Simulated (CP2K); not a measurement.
**SF4 (sulfur tetrafluoride): HF/6-311+G(d,p)**

Aim: the energy change on altering one bond length of SF4 (sulfur tetrafluoride) at HF/6-311+G**, from 2 runs. 

The results are computed with CP2K 2026.2.

**Measured values to compare with.**

From NIST CCCBDB, for the gas: dipole moment 0.63 D.

The runs below are set against these values where they give the same quantity.

## (1) The structure to begin with

SF4: 5 atoms, total charge 0, spin state singlet. SMILES: `FS(F)(F)F`. The shape is that of a PBE0-D4/def2-TZVP optimisation.

Bond lengths: F1–S2 1.553 Å, S2–F3 1.649 Å, S2–F4 1.649 Å, S2–F5 1.553 Å. Angles: F1–S2–F3 87.6°, F1–S2–F4 87.6°, F1–S2–F5 101.3°, F3–S2–F4 172.5°, F3–S2–F5 87.6°, F4–S2–F5 87.6°.

## (2) A single-point energy at HF/6-311+G(d,p)

molecule.xyz

```xyz
5

F     -0.561200    -0.228000     1.172800
S      0.064000    -0.357400    -0.243000
F      1.536700    -0.462000     0.491400
F     -1.440100    -0.077300    -0.858200
F      0.400600     1.124600    -0.563100
```

mol.inp

```
&GLOBAL
    PROJECT_NAME mol
    RUN_TYPE ENERGY
    PRINT_LEVEL MEDIUM
&END

&FORCE_EVAL
    METHOD Quickstep
    &DFT
        BASIS_SET_FILE_NAME ./6_311pgss.basis
        POTENTIAL_FILE_NAME POTENTIAL
        &QS
            METHOD GAPW
            EPS_DEFAULT 1.0E-10
        &END
        &MGRID
            CUTOFF 280
            REL_CUTOFF 50
            NGRIDS 4
        &END
        ! cluster boundary conditions
        &POISSON
            PERIODIC NONE
            POISSON_SOLVER MULTIPOLE
        &END
        &SCF
            SCF_GUESS ATOMIC
            EPS_SCF 1.0E-07
            MAX_SCF 80
            ADDED_MOS 3
            &DIAGONALIZATION
                ALGORITHM STANDARD
            &END
            &MIXING
                METHOD DIRECT_P_MIXING
                ALPHA 0.4
            &END
        &END
        ! functional
        &XC
            &XC_FUNCTIONAL NONE
            &END
            ! exact exchange
            &HF
                FRACTION 1
                &SCREENING
                    EPS_SCHWARZ 1.0E-10
                &END
                &MEMORY
                    MAX_MEMORY 1050
                &END
            &END
        &END
        &PRINT
            &MOMENTS
                PERIODIC F
                REFERENCE COM
                MAX_MOMENT 1
            &END
            &MO ON
                ENERGIES T
                OCCUPATION_NUMBERS T
                NDIGITS 6
                &EACH
                    QS_SCF 0
                &END
                ADD_LAST NUMERIC
            &END
            &LOWDIN ON
            &END
            &HIRSHFELD OFF
            &END
        &END
    &END
    ! structure
    &SUBSYS
        ! box in angstrom
        &CELL
            ABC 11.6 10.2 10.6
            PERIODIC NONE
        &END
        &TOPOLOGY
            COORD_FILE_NAME molecule.xyz
            COORD_FILE_FORMAT XYZ
            &CENTER_COORDINATES
            &END
        &END
        &KIND F
            BASIS_SET 6-311pGss
            POTENTIAL ALL
            LEBEDEV_GRID 194
            RADIAL_GRID 100
        &END
        &KIND S
            BASIS_SET 6-311pGss
            POTENTIAL ALL
            LEBEDEV_GRID 194
            RADIAL_GRID 100
        &END
    &END
&END
```

Launch:

```sh
$ OMP_NUM_THREADS=1 cp2k.psmp mol.inp > mol.out
```

Output, shortened:

```text
CP2K| version string:                                       CP2K version 2026.2
[...]
 GLOBAL| Method name                                                        CP2K
[...]
 GLOBAL| Run type                                                         ENERGY
[...]
 DFT| Spin restricted Kohn-Sham (RKS) calculation                            RKS
 DFT| Multiplicity                                                             1
[...]
 DFT| Charge                                                                   0
[...]
 QS| Method:                                                                GAPW
[...]
 QS| Density cutoff [a.u.]:                                                140.0
[...]
 QS| Relative density cutoff [a.u.]:                                        25.0
[...]
                             - Atoms:                                          5
[...]
                             - Spherical basis functions:                    118
[...]
 Number of electrons:                                                         52
[...]
     1 P_Mix/Diag. 0.40E+00   18.5     0.81186437      -796.1604388781 -7.96E+02
[...]
    19 DIIS/Diag.  0.67E-07    0.5     0.00000003      -795.2642259866  6.82E-13
  *** SCF run converged in    19 steps ***
[...]
  Overlap energy of the core charge distribution:               0.00000006004242
  Self energy of the core charge distribution:               -590.19705086803276
  Core Hamiltonian energy:                                   -246.95332683821584
  Hartree energy:                                              84.03124903953153
  Exchange-correlation energy:                                  0.00000000000000
  Hartree-Fock Exchange energy:                               -65.40753468014616
[...]
                     Mulliken Population Analysis
 #  Atom  Element  Kind  Atomic population                           Net charge
       1     F        1          9.237349                             -0.237349
       2     S        2         15.006007                              0.993993
       3     F        1          9.259695                             -0.259695
       4     F        1          9.259695                             -0.259695
       5     F        1          9.237254                             -0.237254
 # Total charge                             52.000000                 -0.000000
[...]
  Dipole moment [Debye]
    X=  0.1667423E+00 Y= -0.9231832E+00 Z= -0.6303775E+00  Total=      1.1302415
 ENERGY| Total FORCE_EVAL ( QS ) energy [hartree]           -795.264225986633051
[...]
```

It took 29 s on 1 thread of Arm Neoverse V1, shared host; peak memory 0.7 GiB.

## (3) The distorted shape

calc.inp

```
&GLOBAL
   PROJECT_NAME calc
   RUN_TYPE ENERGY
   PRINT_LEVEL MEDIUM
&END GLOBAL

&FORCE_EVAL
   METHOD QS
   &DFT
      BASIS_SET_FILE_NAME ./6_311pgss.basis
      POTENTIAL_FILE_NAME POTENTIAL
      &QS
         METHOD GAPW
         EPS_DEFAULT 1.0E-10
      &END QS
      &MGRID
         CUTOFF 280
         REL_CUTOFF 50
         NGRIDS 4
      &END MGRID
      &POISSON
         PERIODIC NONE
         POISSON_SOLVER MULTIPOLE
      &END POISSON
      &SCF
         SCF_GUESS ATOMIC
         EPS_SCF 1.0E-07
         MAX_SCF 150
         ADDED_MOS 10
         &DIAGONALIZATION
            ALGORITHM STANDARD
         &END DIAGONALIZATION
         &MIXING
            METHOD DIRECT_P_MIXING
            ALPHA 0.4
         &END MIXING
      &END SCF
      &XC
         &XC_FUNCTIONAL NONE
         &END XC_FUNCTIONAL
         &HF
            FRACTION 1
            &SCREENING
               EPS_SCHWARZ 1.0E-10
            &END SCREENING
            &MEMORY
               MAX_MEMORY 1050
            &END MEMORY
         &END HF
      &END XC
      &PRINT
         &MOMENTS
            PERIODIC F
            REFERENCE COM
            MAX_MOMENT 1
         &END MOMENTS
         &MO ON
            ENERGIES T
            OCCUPATION_NUMBERS T
            NDIGITS 6
            &EACH
               QS_SCF 0
            &END EACH
            ADD_LAST NUMERIC
         &END MO
         &LOWDIN ON
         &END LOWDIN
         &HIRSHFELD OFF
         &END HIRSHFELD
      &END PRINT
   &END DFT
   &SUBSYS
      &CELL
         ABC 11.6 10.4 10.6
         PERIODIC NONE
      &END CELL
      &COORD
         UNIT bohr
         F     -1.1559455    -0.8510287     2.3070249
         S      0.0255113    -1.0955593    -0.3684494
         F      2.8085110    -1.2932246     1.0193655
         F     -2.8168258    -0.5662470    -1.5310089
         F      0.7570243     2.1251860    -1.0641048
      &END COORD
      &TOPOLOGY
         &CENTER_COORDINATES
         &END CENTER_COORDINATES
      &END TOPOLOGY
      &KIND F
         BASIS_SET 6-311pGss
         POTENTIAL ALL
         LEBEDEV_GRID 194
         RADIAL_GRID 100
      &END KIND
      &KIND S
         BASIS_SET 6-311pGss
         POTENTIAL ALL
         LEBEDEV_GRID 194
         RADIAL_GRID 100
      &END KIND
   &END SUBSYS
&END FORCE_EVAL
```

Launch:

```sh
$ OMP_NUM_THREADS=1 cp2k.psmp -i calc.inp > calc.out 2>&1
```

Output, shortened:

```text
CP2K| version string:                                       CP2K version 2026.2
[...]
 GLOBAL| Method name                                                        CP2K
[...]
 GLOBAL| Run type                                                         ENERGY
[...]
 DFT| Spin restricted Kohn-Sham (RKS) calculation                            RKS
 DFT| Multiplicity                                                             1
[...]
 DFT| Charge                                                                   0
[...]
 QS| Method:                                                                GAPW
[...]
 QS| Density cutoff [a.u.]:                                                140.0
[...]
 QS| Relative density cutoff [a.u.]:                                        25.0
[...]
                             - Atoms:                                          5
[...]
                             - Spherical basis functions:                    118
[...]
 Number of electrons:                                                         52
[...]
     1 P_Mix/Diag. 0.40E+00   17.9     0.78613028      -795.7685531964 -7.96E+02
[...]
    22 DIIS/Diag.  0.11E-06    0.5     0.00000002      -795.2336081634 -2.27E-13
  *** SCF run converged in    22 steps ***
[...]
  Overlap energy of the core charge distribution:               0.00000003220931
  Self energy of the core charge distribution:               -590.19705086803276
  Core Hamiltonian energy:                                   -247.34248738726743
  Hartree energy:                                              84.31034011284555
  Exchange-correlation energy:                                  0.00000000000000
  Hartree-Fock Exchange energy:                               -65.27326008271260
[...]
                     Mulliken Population Analysis
 #  Atom  Element  Kind  Atomic population                           Net charge
       1     F        1          9.203435                             -0.203435
       2     S        2         15.028075                              0.971925
       3     F        1          9.229850                             -0.229850
       4     F        1          9.229852                             -0.229852
       5     F        1          9.308787                             -0.308787
 # Total charge                             52.000000                 -0.000000
[...]
 ENERGY| Total FORCE_EVAL ( QS ) energy [hartree]           -795.233608163444273
[...]
```

Run time: 29 s. Hardware: 1 thread of Arm Neoverse V1, shared host; peak memory 0.7 GiB.

## (4) What came out

Level: HF/6-311+G**.

| quantity | value |
| --- | --- |
| first shape: total energy | -795.26423 Eh |
| first shape: dipole moment | 1.13 D |
| first shape: HOMO energy | -14.19 eV |
| first shape: LUMO energy | 1.29 eV |
| first shape: HOMO–LUMO gap | 15.48 eV |
| distorted shape: total energy | -795.23361 Eh |
| distorted shape: dipole moment | 1.92 D |
| distorted shape: HOMO energy | -14.56 eV |
| distorted shape: LUMO energy | 0.10 eV |
| distorted shape: HOMO–LUMO gap | 14.66 eV |
| energy change with the S2–F5 bond stretched from 1.553 to 1.786 Å | 0.833 eV |

With the S2–F5 bond stretched from 1.553 to 1.786 Å the energy rises by 0.83 eV (19.2 kcal/mol). The first shape isn't relaxed at this level, so the change isn't measured from a minimum. The measured dipole moment is 0.63 D (NIST CCCBDB); the computed value is 0.50 D (79 %) too high.
